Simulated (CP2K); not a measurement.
# PM6 run of CH3F (fluoromethane)

Aim: the energy change on altering one bond length of CH3F (fluoromethane) at PM6, from 2 runs. 

Program for the calculation: CP2K 2026.2.

3 further runs of the same task are left out: 1 that didn't finish, 2 set aside as unsound or not needed.

**What was measured.**

From NIST CCCBDB, for the gas: dipole moment 1.85 D.

The runs below are set against these values where they give the same quantity.

### Step 1. The molecule

CH3F has 5 atoms, charge 0, and is taken as a singlet. As SMILES, `CF`. The shape is that of a PBE0-D4/def2-TZVP optimisation.

Bond lengths: C1–F2 1.376 Å, C1–H3 1.092 Å, C1–H4 1.092 Å, C1–H5 1.092 Å. Angles: F2–C1–H3 109.1°, F2–C1–H4 109.1°, F2–C1–H5 109.1°, H3–C1–H4 109.9°, H3–C1–H5 109.9°, H4–C1–H5 109.9°.

### Step 2. Energy and gradient at PM6

molecule.xyz

```xyz
5

C     -0.050700     0.032900     0.007800
F      1.094100    -0.710500    -0.168600
H     -0.918700    -0.626900    -0.058000
H     -0.104800     0.796000    -0.772000
H     -0.019800     0.508500     0.990700
```

gas.inp

```
&GLOBAL
 PROJECT gas
 RUN_TYPE ENERGY_FORCE
 PRINT_LEVEL MEDIUM
&END GLOBAL

&FORCE_EVAL
 METHOD Quickstep
 &DFT
  CHARGE 0
  MULTIPLICITY 1
  &QS
   METHOD PM6
   EPS_DEFAULT 1.0E-10
   &SE
    &COULOMB
     CUTOFF [angstrom] 50
     RC_RANGE [angstrom] 0
    &END COULOMB
    &EXCHANGE
     CUTOFF [angstrom] 50
     RC_RANGE [angstrom] 0
    &END EXCHANGE
   &END SE
  &END QS
  &POISSON
   PERIODIC NONE
   POISSON_SOLVER ANALYTIC
  &END POISSON
  &SCF
   SCF_GUESS ATOMIC
   EPS_SCF 1.0E-07
   MAX_SCF 150
   &DIAGONALIZATION
    ALGORITHM STANDARD
   &END DIAGONALIZATION
   &MIXING
    METHOD DIRECT_P_MIXING
    ALPHA 0.4
   &END MIXING
  &END SCF
  &PRINT
   &MOMENTS
    PERIODIC F
    REFERENCE COM
    MAX_MOMENT 1
   &END MOMENTS
   &MO ON
    ENERGIES T
    OCCUPATION_NUMBERS T
    NDIGITS 6
    &EACH
     QS_SCF 0
    &END EACH
    ADD_LAST NUMERIC
   &END MO
   &HIRSHFELD OFF
   &END HIRSHFELD
  &END PRINT
 &END DFT
 &SUBSYS
  &CELL
   ABC [angstrom] 14 13.5 13.8
   PERIODIC NONE
  &END CELL
  &TOPOLOGY
   COORD_FILE_NAME molecule.xyz
   COORD_FILE_FORMAT XYZ
   &CENTER_COORDINATES
   &END CENTER_COORDINATES
  &END TOPOLOGY
 &END SUBSYS
 &PRINT
  &FORCES ON
  &END FORCES
 &END PRINT
&END FORCE_EVAL
```

Launch:

```sh
$ OMP_NUM_THREADS=1 cp2k.psmp -i gas.inp > gas.out 2>&1
```

Output:

```text
CP2K| version string:                                       CP2K version 2026.2
[...]
 GLOBAL| Method name                                                        CP2K
[...]
 GLOBAL| Run type                                                   ENERGY_FORCE
[...]
                             - Atoms:                                          5
[...]
                             - Spherical basis functions:                     11
[...]
 Number of electrons:                                                         14
[...]
     1 P_Mix/Diag. 0.40E+00    0.0     0.74795894       -20.4511673460 -2.05E+01
[...]
    18 DIIS/Diag.  0.17E-07    0.0     0.00000008       -23.3146885772 -2.84E-14
  *** SCF run converged in    18 steps ***
  Core-core repulsion energy [eV]:                            517.16080986860891
  Core Hamiltonian energy [eV]:                             -1047.80641748544281
  Two-electron integral energy [eV]:                         -207.55866550912376
  Electronic energy [eV]:                                   -1151.58575024000470
  Total energy [eV]:                                         -634.42494037139579
  Atomic reference energy [eV]:                               632.10774619073686
  Heat of formation [kcal/mol]:                               -53.43577147259003
[...]
 SE_DIPOLE| Moment [Debye]          1.39196893      -0.90406505      -0.21445617
 SE_DIPOLE| Derivative [a.u.]       0.00000000       0.00000000       0.00000000
 ENERGY| Total FORCE_EVAL ( QS ) energy [hartree]            -23.314688577241832
 FORCES| Atomic forces [hartree/bohr]
 FORCES|   Atom     x               y               z               |f|
 FORCES|      1  1.75730074E-03 -1.09213603E-03 -2.77459084E-04   2.08754654E-03
 FORCES|      2 -6.19779102E-03  4.02660831E-03  9.51945616E-04   7.45200567E-03
 FORCES|      3 -3.53986117E-05 -3.22236262E-03 -5.21767334E-04   3.26452371E-03
 FORCES|      4  2.12995127E-03  5.13885665E-04 -2.38286519E-03   3.23710015E-03
 FORCES|      5  2.34593762E-03 -2.25995330E-04  2.23014599E-03   3.24469542E-03
 FORCES| Sum     3.88578059E-16 -1.11022302E-16 -1.11022302E-16
 FORCES| Total atomic force                                       4.19100001E-16
[...]
```

Run time: 0.2 s. Hardware: 1 thread of Arm Neoverse V2, shared host.

### Step 3. The distorted shape

molecule.xyz

```xyz
5

C     -0.039879    -0.119734     0.163775
F      1.104921    -0.863134    -0.012625
H     -0.907879    -0.779534     0.097975
H     -0.104800     0.796000    -0.772000
H     -0.008979     0.355866     1.146675
```

qs.inp

```
&FORCE_EVAL
  METHOD Quickstep
  &DFT
    CHARGE 0
    MULTIPLICITY 1
    &QS
      METHOD PM6
      EPS_DEFAULT 1.0E-10
      &SE
        &COULOMB
          CUTOFF [angstrom] 50
          RC_RANGE [angstrom] 0
        &END
        &EXCHANGE
          CUTOFF [angstrom] 50
          RC_RANGE [angstrom] 0
        &END
      &END
    &END
    &POISSON
      PERIODIC NONE
      POISSON_SOLVER ANALYTIC
    &END
    &SCF
      SCF_GUESS ATOMIC
      EPS_SCF 1.0E-07
      MAX_SCF 150
      &DIAGONALIZATION
        ALGORITHM STANDARD
      &END
      &MIXING
        METHOD DIRECT_P_MIXING
        ALPHA 0.4
      &END
    &END
    &PRINT
      &MOMENTS
        PERIODIC F
        REFERENCE COM
        MAX_MOMENT 1
      &END
      &MO ON
        ENERGIES T
        OCCUPATION_NUMBERS T
        NDIGITS 6
        &EACH
          QS_SCF 0
        &END
        ADD_LAST NUMERIC
      &END
      &HIRSHFELD OFF
      &END
    &END
  &END
  &SUBSYS
    &CELL
      ABC [angstrom] 14 13.7 13.9
      PERIODIC NONE
    &END
    &TOPOLOGY
      COORD_FILE_NAME molecule.xyz
      COORD_FILE_FORMAT XYZ
      &CENTER_COORDINATES
      &END
    &END
  &END
  &PRINT
    &FORCES ON
    &END
  &END
&END

&GLOBAL
  PROJECT qs
  RUN_TYPE ENERGY_FORCE
  PRINT_LEVEL MEDIUM
&END
```

Launch:

```sh
$ OMP_NUM_THREADS=1 cp2k.psmp -i qs.inp > qs.out 2>&1
```

Output:

```text
CP2K| version string:                                       CP2K version 2026.2
[...]
 GLOBAL| Method name                                                        CP2K
[...]
 GLOBAL| Run type                                                   ENERGY_FORCE
[...]
                             - Atoms:                                          5
[...]
                             - Spherical basis functions:                     11
[...]
 Number of electrons:                                                         14
[...]
     1 P_Mix/Diag. 0.40E+00    0.0     0.72674131       -20.5405116122 -2.05E+01
[...]
    17 DIIS/Diag.  0.12E-06    0.0     0.00000007       -23.2968208176 -1.49E-13
  *** SCF run converged in    17 steps ***
  Core-core repulsion energy [eV]:                            507.16707956792118
  Core Hamiltonian energy [eV]:                             -1046.20515779329708
  Two-electron integral energy [eV]:                         -189.80131135929835
  Electronic energy [eV]:                                   -1141.10581347294624
  Total energy [eV]:                                         -633.93873390502495
  Atomic reference energy [eV]:                               632.10774619073686
  Heat of formation [kcal/mol]:                               -42.22358311032575
[...]
 SE_DIPOLE| Moment [Debye]          1.40785124      -1.05332044      -0.06646776
 SE_DIPOLE| Derivative [a.u.]       0.00000000       0.00000000       0.00000000
 ENERGY| Total FORCE_EVAL ( QS ) energy [hartree]            -23.296820817596362
 FORCES| Atomic forces [hartree/bohr]
 FORCES|   Atom     x               y               z               |f|
 FORCES|      1 -9.43387030E-07  4.37359521E-02 -4.73034720E-02   6.44240015E-02
 FORCES|      2 -1.14856980E-02  1.03909652E-02 -1.40602454E-03   1.55521806E-02
 FORCES|      3  2.00216725E-03  9.69712236E-04 -3.67209969E-03   4.29340559E-03
 FORCES|      4  6.94977701E-03 -5.67271806E-02  5.54580014E-02   7.96358106E-02
 FORCES|      5  2.53469713E-03  1.63055110E-03 -3.07640513E-03   4.30669885E-03
 FORCES| Sum     2.49800181E-16 -1.11022302E-16 -2.28983499E-16
 FORCES| Total atomic force                                       3.56594342E-16
[...]
```

Run time: 0.2 s. Hardware: 1 thread of Arm Neoverse V2, shared host.

### Step 4. Results

Level: PM6.

| quantity | value |
| --- | --- |
| first shape: total energy | -23.31469 Eh |
| first shape: dipole moment | 1.67 D |
| first shape: HOMO energy | -13.29 eV |
| first shape: heat of formation | -53.4 kcal/mol |
| first shape: largest force on an atom | 0.383 eV/Å |
| distorted shape: total energy | -23.29682 Eh |
| distorted shape: dipole moment | 1.76 D |
| distorted shape: HOMO energy | -12.59 eV |
| distorted shape: heat of formation at this unrelaxed shape | -42.2 kcal/mol |
| distorted shape: largest force on an atom | 4.095 eV/Å |
| energy change with the C1–H4 bond stretched from 1.092 to 1.311 Å | 0.486 eV |

With the C1–H4 bond stretched from 1.092 to 1.311 Å the energy rises by 0.49 eV (46.9 kJ/mol). The first shape isn't relaxed at this level, so the change isn't measured from a minimum. The largest force (first shape) is 0.38 eV/Å: the shape isn't a stationary point for this species at this level. Experiment gives 1.85 D for the dipole moment (NIST CCCBDB), so the computed value is 0.18 D (10 %) too low.
